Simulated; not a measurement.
# The magnesium atom (singlet): density functionals in def2-SVPD, part 2 of 2

Gaussian basis; def2-SVPD, all electrons in the functionals, frozen cores in the correlation of double hybrids and RPA.

## Step 11: r2SCAN0 (restricted)

in.yaml reads:

```yaml
crystal:
  periodic: [false, false, false]
  atoms:
    - {symbol: Mg, position_ang: [0.000000, 0.000000, 0.000000]}
basis:
  gaussian: {orbitals: def2-SVPD}
hamiltonian: {xc: {name: r2SCAN0}}
```

On the command line:

```
> dft run in.yaml --threads 1 --pin off --events-out ev --progress --plain --max-ram 2393MiB
```

What it wrote:

```text
Functional definition: r2SCAN0
  name "r2SCAN0"
  cite "Bursch, Neugebauer, Ehlert & Grimme, J. Chem. Phys. 156, 134105 (2022) doi:10.1063/5.0086040"
  cite "Furness, Kaplan, Ning, Perdew & Sun, J. Phys. Chem. Lett. 11, 8208 (2020) doi:10.1021/acs.jpclett.0c02405"
  cite "Furness, Kaplan, Ning, Perdew & Sun, J. Phys. Chem. Lett. 11, 9248 (2020) doi:10.1021/acs.jpclett.0c03077"
  parent r2scan
  parameter a = 0.25
  parameter k0 = 0.174
  parameter k1 = 0.065
  parameter a1 = 4.9479
  exchange = (1 - a)*r2scan_x(k0 = k0, k1 = k1, a1 = a1) + a*exact_x
  correlation = r2scan_c
177 factors; their error is unknown
mean field evaluation 1: about -5441.0904 eV, gradient 2.3e-1 eV
mean field evaluation 2: about -5441.0907 eV, gradient 6.1e-2 eV
mean field evaluation 4: about -5441.1481 eV, gradient 4.1e-3 eV
mean field -5441.14813888 eV, -199.9585059613 hartree, gradient 2.6e-5 eV, S^2 0.000000; 0 other end points of the search recorded, 0 dependent functions left out
reference -5441.14814628 eV, -199.9585062333 hartree; 6, 6 occupied and 15, 15 virtual orbitals, 177 factors
Total energy: -5441.14814628 eV, -199.9585062333 hartree
```

Wall time 0.39 s (1 thread of AMD EPYC 7R43, shared host).

## Step 12: BHLYP (restricted)

in.yaml, as its differences from that of step 11:

```diff
@@ -6,2 +6,2 @@
   gaussian: {orbitals: def2-SVPD}
-hamiltonian: {xc: {name: r2SCAN0}}
+hamiltonian: {xc: {name: BHLYP}}
```

Launched as before.

What it wrote:

```text
Functional definition: BHLYP
  name "BHLYP"
  cite "Becke, J. Chem. Phys. 98, 1372 (1993) doi:10.1063/1.464304"
  cite "Becke, Phys. Rev. A 38, 3098 (1988) doi:10.1103/PhysRevA.38.3098"
  cite "Lee, Yang & Parr, Phys. Rev. B 37, 785 (1988) doi:10.1103/PhysRevB.37.785"
  parameter a = 0.5
  exchange = (1 - a)*b88_x + a*exact_x
  correlation = lyp_c
196 factors; their error is unknown
mean field evaluation 1: about -5442.1457 eV, gradient 1.8e-1 eV
mean field evaluation 2: about -5442.1461 eV, gradient 4.1e-2 eV
mean field evaluation 4: about -5442.2750 eV, gradient 1.0e-3 eV
mean field -5442.27502621 eV, -199.9999183068 hartree, gradient 2.5e-5 eV, S^2 0.000000; 0 other end points of the search recorded, 0 dependent functions left out
reference -5442.27512507 eV, -199.9999219398 hartree; 6, 6 occupied and 15, 15 virtual orbitals, 196 factors
Total energy: -5442.27512507 eV, -199.9999219398 hartree
```

It took 0.21 s on 1 thread of AMD EPYC 7R43, shared host.

## Step 13: CAM-B3LYP (restricted)

in.yaml, as its differences from that of step 12:

```diff
@@ -6,2 +6,2 @@
   gaussian: {orbitals: def2-SVPD}
-hamiltonian: {xc: {name: BHLYP}}
+hamiltonian: {xc: {name: CAM-B3LYP}}
```

Same command.

What it wrote, cut to the lines that bear on the results:

```text
Functional definition: CAM-B3LYP
  name "CAM-B3LYP"
  cite "Yanai, Tew & Handy, Chem. Phys. Lett. 393, 51 (2004) doi:10.1016/j.cplett.2004.06.011"
  cite "Iikura, Tsuneda, Yanai & Hirao, J. Chem. Phys. 115, 3540 (2001) doi:10.1063/1.1383587"
  cite "Becke, Phys. Rev. A 38, 3098 (1988) doi:10.1103/PhysRevA.38.3098"
  cite "Lee, Yang & Parr, Phys. Rev. B 37, 785 (1988) doi:10.1103/PhysRevB.37.785"
  cite "Vosko, Wilk & Nusair, Can. J. Phys. 58, 1200 (1980) doi:10.1139/p80-159"
[...]
  # Exact exchange under (alpha + beta erf(omega r))/r, Becke's under what is left of 1/r.
[...]
161 factors; their error is unknown
63 factors; integrals over basis functions are off by at most 2.6e-4 eV
[...]
mean field -5442.19730517 eV, -199.9970621110 hartree, gradient 4.8e-6 eV, S^2 0.000000; 0 other end points of the search recorded, 0 dependent functions left out
reference -5442.19737702 eV, -199.9970647516 hartree; 6, 6 occupied and 15, 15 virtual orbitals, 161 factors
Total energy: -5442.19737702 eV, -199.9970647516 hartree
```

It took 0.27 s on 1 thread of AMD EPYC 7R43, shared host.

## Step 14: wB97X-V (restricted)

in.yaml, as its differences from that of step 13:

```diff
@@ -6,2 +6,2 @@
   gaussian: {orbitals: def2-SVPD}
-hamiltonian: {xc: {name: CAM-B3LYP}}
+hamiltonian: {xc: {name: wB97X-V}}
```

Same command.

What it wrote, cut to the lines that bear on the results:

```text
Functional definition: wB97X-V
  name "wB97X-V"
  cite "Mardirossian & Head-Gordon, Phys. Chem. Chem. Phys. 16, 9904 (2014) doi:10.1039/C3CP54374A"
  cite "Becke, J. Chem. Phys. 107, 8554 (1997) doi:10.1063/1.475007"
  cite "Vydrov & Van Voorhis, J. Chem. Phys. 133, 244103 (2010) doi:10.1063/1.3521275"
[...]
      + integral(e_c_pw_opposite_spin*poly(b97_u_opposite, cos0, cos1)) + vv10(b, c)
161 factors; their error is unknown
63 factors; integrals over basis functions are off by at most 1.2e-4 eV
[...]
mean field -5441.10341087 eV, -199.9568622372 hartree, gradient 1.6e-5 eV, S^2 0.000000; 0 other end points of the search recorded, 0 dependent functions left out
reference -5441.10340953 eV, -199.9568621878 hartree; 6, 6 occupied and 15, 15 virtual orbitals, 161 factors
Total energy: -5441.10340953 eV, -199.9568621878 hartree
```

Run time: 0.6 s. Hardware: 1 thread of AMD EPYC 7R43, shared host.

## Step 15: wB97M-V (restricted)

in.yaml, as its differences from that of step 14:

```diff
@@ -6,2 +6,3 @@
   gaussian: {orbitals: def2-SVPD}
-hamiltonian: {xc: {name: wB97X-V}}
+hamiltonian: {xc: {name: wB97M-V}}
+output: {orbitals: {seedname: orbitals}}
```

Same command.

What it wrote, cut to the lines that bear on the results:

```text
Functional definition: wB97M-V
  name "wB97M-V"
  cite "Mardirossian & Head-Gordon, J. Chem. Phys. 144, 214110 (2016) doi:10.1063/1.4952647"
  cite "Becke, J. Chem. Phys. 107, 8554 (1997) doi:10.1063/1.475007"
  cite "Vydrov & Van Voorhis, J. Chem. Phys. 133, 244103 (2010) doi:10.1063/1.3521275"
  # Of w^i u^j: cxij and so on, Table III.
[...]
  gx(w, u) = 1 - cx + cx01*u + cx10*w
  gss(w, u) = css00 + css04*u^4 + css10*w + css20*w^2 + css43*w^4*u^3
  gos(w, u) = cos00 + cos10*w + (cos20 + cos21*u)*w^2 + (cos60 + cos61*u)*w^6
[...]
      + integral(e_c_pw_mod_opposite_spin*gos(b97_w_opposite, b97_u_opposite)) + vv10(b, c)
161 factors; their error is unknown
63 factors; integrals over basis functions are off by at most 1.2e-4 eV
[...]
mean field -5441.97078273 eV, -199.9887375652 hartree, gradient 5.7e-6 eV, S^2 0.000000; 0 other end points of the search recorded, 0 dependent functions left out
reference -5441.97081731 eV, -199.9887388358 hartree; 6, 6 occupied and 15, 15 virtual orbitals, 161 factors
Total energy: -5441.97081731 eV, -199.9887388358 hartree
```

Run time: 0.69 s. Hardware: 1 thread of AMD EPYC 7R43, shared host.

## Step 16: HSE06 (restricted)

in.yaml reads:

```yaml
crystal:
  periodic: [false, false, false]
  atoms:
    - {symbol: Mg, position_ang: [0.000000, 0.000000, 0.000000]}
basis:
  gaussian: {orbitals: def2-SVPD}
hamiltonian: {xc: {name: HSE06}}
```

The command is unchanged.

What it wrote, cut to the lines that bear on the results:

```text
Functional definition: HSE06
  name "HSE06"
  cite "Heyd, Scuseria & Ernzerhof, J. Chem. Phys. 118, 8207 (2003) doi:10.1063/1.1564060"
  cite "Krukau, Vydrov, Izmaylov & Scuseria, J. Chem. Phys. 125, 224106 (2006) doi:10.1063/1.2404663"
  cite "Heyd & Scuseria, J. Chem. Phys. 120, 7274 (2004) doi:10.1063/1.1668634"
  cite "Ernzerhof & Perdew, J. Chem. Phys. 109, 3313 (1998) doi:10.1063/1.476928"
  cite "Perdew, Burke & Ernzerhof, Phys. Rev. Lett. 77, 3865 (1996) doi:10.1103/PhysRevLett.77.3865"
  parent pbe
[...]
  # The whole range is PBE's own exchange, as in plane waves. The composition of these papers is wPBEh.
[...]
177 factors; their error is unknown
27 factors; integrals over basis functions are off by at most 1.3e-4 eV
[...]
mean field -5439.12622948 eV, -199.8842021610 hartree, gradient 1.8e-5 eV, S^2 0.000000; 0 other end points of the search recorded, 0 dependent functions left out
reference -5439.12625660 eV, -199.8842031580 hartree; 6, 6 occupied and 15, 15 virtual orbitals, 177 factors
Total energy: -5439.12625660 eV, -199.8842031580 hartree
```

Wall time 0.24 s (1 thread of AMD EPYC 7R43, shared host).

## Step 17: B2PLYP (restricted)

in.yaml, as its differences from that of step 16:

```diff
@@ -6,2 +6,3 @@
   gaussian: {orbitals: def2-SVPD}
-hamiltonian: {xc: {name: HSE06}}
+hamiltonian: {xc: {name: B2PLYP}}
+correlation: {electrons: outside_noble_gas}
```

Same command.

What it wrote, cut to the lines that bear on the results:

```text
Functional definition: B2PLYP
  name "B2PLYP"
  cite "Grimme, J. Chem. Phys. 124, 034108 (2006) doi:10.1063/1.2148954"
  cite "Becke, Phys. Rev. A 38, 3098 (1988) doi:10.1103/PhysRevA.38.3098"
  cite "Lee, Yang & Parr, Phys. Rev. B 37, 785 (1988) doi:10.1103/PhysRevB.37.785"
[...]
108 factors; integrals over basis functions are off by at most 6.4e-5 eV
[...]
mean field -5438.88566318 eV, -199.8753615127 hartree, gradient 1.9e-6 eV, S^2 0.000000; 0 other end points of the search recorded, 0 dependent functions left out
5 core orbitals not correlated: weight in the atoms' cores, before any rotation towards them, 1.000 or more for the frozen orbitals, at most 0.000 for the correlated occupied ones
reference -5438.88575575 eV, -199.8753649146 hartree; 1, 1 occupied and 15, 15 virtual orbitals, 108 factors
second order -0.75218338 eV of doubles, -0.00000000 eV of singles
Total energy: -5439.08884526 eV, -199.8828283165 hartree
```

Wall time 0.27 s (1 thread of AMD EPYC 7R43, shared host).

## Step 18: PBE-QIDH (restricted)

in.yaml, as its differences from that of step 17:

```diff
@@ -6,3 +6,3 @@
   gaussian: {orbitals: def2-SVPD}
-hamiltonian: {xc: {name: B2PLYP}}
+hamiltonian: {xc: {name: PBE-QIDH}}
 correlation: {electrons: outside_noble_gas}
```

The command is unchanged.

What it wrote, cut to the lines that bear on the results:

```text
Functional definition: PBE-QIDH
  name "PBE-QIDH"
  cite "Brémond, Sancho-García, Pérez-Jiménez & Adamo, J. Chem. Phys. 141, 031101 (2014) doi:10.1063/1.4890314"
  cite "Perdew, Burke & Ernzerhof, Phys. Rev. Lett. 77, 3865 (1996) doi:10.1103/PhysRevLett.77.3865"
[...]
108 factors; integrals over basis functions are off by at most 6.4e-5 eV
[...]
mean field -5436.43982182 eV, -199.7854785007 hartree, gradient 3.0e-7 eV, S^2 0.000000; 0 other end points of the search recorded, 0 dependent functions left out
5 core orbitals not correlated: weight in the atoms' cores, before any rotation towards them, 1.000 or more for the frozen orbitals, at most 0.000 for the correlated occupied ones
reference -5436.43983012 eV, -199.7854788056 hartree; 1, 1 occupied and 15, 15 virtual orbitals, 108 factors
second order -0.66881570 eV of doubles, -0.00000000 eV of singles
Total energy: -5436.66276868 eV, -199.7936716468 hartree
```

Run time: 0.24 s. Hardware: 1 thread of AMD EPYC 7R43, shared host.

## Step 19: RPA-PBE

in.yaml reads:

```yaml
crystal:
  periodic: [false, false, false]
  atoms:
    - {symbol: Mg, position_ang: [0.000000, 0.000000, 0.000000]}
basis:
  gaussian: {orbitals: def2-SVPD}
hamiltonian: {xc: {name: PBE}}
correlation: {method: rpa, electrons: outside_noble_gas}
```

Launched as before.

What it wrote:

```text
Functional definition: PBE
  name "PBE"
  cite "Perdew, Burke & Ernzerhof, Phys. Rev. Lett. 77, 3865 (1996) doi:10.1103/PhysRevLett.77.3865"
  parent pbe
  parameter kappa = 0.804
  parameter beta = 0.06672455060314922
  exchange = pbe_x(kappa = kappa, mu = beta*pi^2/3)
  correlation = pbe_c(beta = beta)
108 factors; integrals over basis functions are off by at most 6.4e-5 eV
mean field evaluation 1: about -5438.7849 eV, gradient 1.0e0 eV
mean field evaluation 2: about -5438.7849 eV, gradient 1.0e0 eV
mean field evaluation 4: about -5438.7869 eV, gradient 1.1e-2 eV
mean field evaluation 8: about -5438.7869 eV, gradient 3.9e-7 eV
mean field -5438.78692248 eV, -199.8717328590 hartree, gradient 3.7e-7 eV, S^2 0.000000; 0 other end points of the search recorded, 0 dependent functions left out
5 core orbitals not correlated: weight in the atoms' cores, before any rotation towards them, 1.000 or more for the frozen orbitals, at most 0.000 for the correlated occupied ones
reference -5429.54731272 eV, -199.5321834630 hartree; 1, 1 occupied and 15, 15 virtual orbitals, 108 factors
Total energy: -5431.12621205 eV, -199.5902069433 hartree
```

Run time: 0.24 s. Hardware: 1 thread of AMD EPYC 7R43, shared host.

## Step 20: Side by side

```
functional  energy (eV)   ⟨S²⟩    time
     SPW92   -5416.3635  0.000  0.15 s
       PBE   -5438.7870  0.000  0.18 s
      BLYP   -5442.4590  0.000  0.21 s
    revPBE   -5440.9927  0.000  0.21 s
    r2SCAN   -5441.2513  0.000  0.39 s
    B97M-V   -5440.9048  0.000  0.66 s
      PBE0   -5439.2747  0.000  0.18 s
     B3LYP   -5442.8278  0.000  0.21 s
   r2SCANh   -5441.2096  0.000  0.42 s
   r2SCAN0   -5441.1481  0.000  0.39 s
     BHLYP   -5442.2751  0.000  0.21 s
 CAM-B3LYP   -5442.1974  0.000  0.27 s
   wB97X-V   -5441.1034  0.000   0.6 s
   wB97M-V   -5441.9708  0.000  0.69 s
     HSE06   -5439.1263  0.000  0.24 s
    B2PLYP   -5439.0888  0.000  0.27 s
  PBE-QIDH   -5436.6628  0.000  0.24 s
   RPA-PBE   -5431.1262  0.000  0.24 s
```

Orbital levels of the runs that wrote orbitals: PBE HOMO -4.70, LUMO -1.36 eV; PBE0 HOMO -5.41, LUMO -0.83 eV; wB97M-V HOMO -7.11, LUMO 0.35 eV.

## Step 21: What came out

This closing draws on all 2 parts.

| quantity | value |
| --- | --- |
| spread of total energies | 26.5 eV |
| quickest, slowest | SPW92 0.15 s, wB97M-V 0.69 s |

**Reading.** Total energies of different functionals can't be ranked; only differences within one functional count. These atomic energies are the zero for atomisation energies at the same level.
